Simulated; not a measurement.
System: chalcopyrite CdGeAs2. Method: PBE-D4 (PAW).

Settings: plane-wave cutoff 520 eV, 8×8×8 k mesh, Fermi–Dirac smearing 0.01 eV, scalar-relativistic PAW data made under PBE.

Cell (relaxed at this level):

```yaml
crystal:
  lattice:
    - [-2.98630, 2.98630, 5.65207]
    - [2.98630, -2.98630, 5.65207]
    - [2.98630, 2.98630, -5.65207]
  atoms:
    - { symbol: Cd, position: [0.00000, 0.00000, 0.00000] }
    - { symbol: Cd, position: [0.75000, 0.25000, 0.50000] }
    - { symbol: Ge, position: [0.50000, 0.50000, 0.00000] }
    - { symbol: Ge, position: [0.25000, 0.75000, 0.50000] }
    - { symbol: As, position: [0.87500, 0.84877, 0.47377] }
    - { symbol: As, position: [0.15123, 0.62500, 0.02623] }
    - { symbol: As, position: [0.37500, 0.40123, 0.52623] }
    - { symbol: As, position: [0.59877, 0.12500, 0.97377] }
```

Problem. Estimate the bulk modulus B0, band gap, smallest direct gap on the k points sampled and pressure derivative B′ of the bulk modulus that the calculation returns.

Solution. 
bulk modulus B0: 59.2 GPa
band gap: 0.10 eV
smallest direct gap on the k points sampled: 0.23 eV
pressure derivative B′ of the bulk modulus: 4.7

Measured, for comparison: band gap 0.57 eV (temperature not stated, no zero-point or thermal correction, direct; as tabulated in Rashkeev et al. (1999), arXiv:cond-mat/9809378); bulk modulus 69.9 GPa (temperature not stated, no zero-point or thermal correction; as tabulated in Toher et al. (2017), arXiv:1611.05714). Computed (rounded) less measured: bulk modulus -15 %.

Note: the bulk modulus comes from volumes at which shape and atoms were relaxed.

The computed gap is indirect (conduction-band minimum at Γ, valence-band maximum a little off it), while the measured one is direct. This points to an inverted band order at Γ under PBE, so the computed gap is probably not the measured one merely made smaller.

Spin–orbit coupling is not included.

The computed numbers hold no vibrational or temperature effects.

The program is a first-principles code.
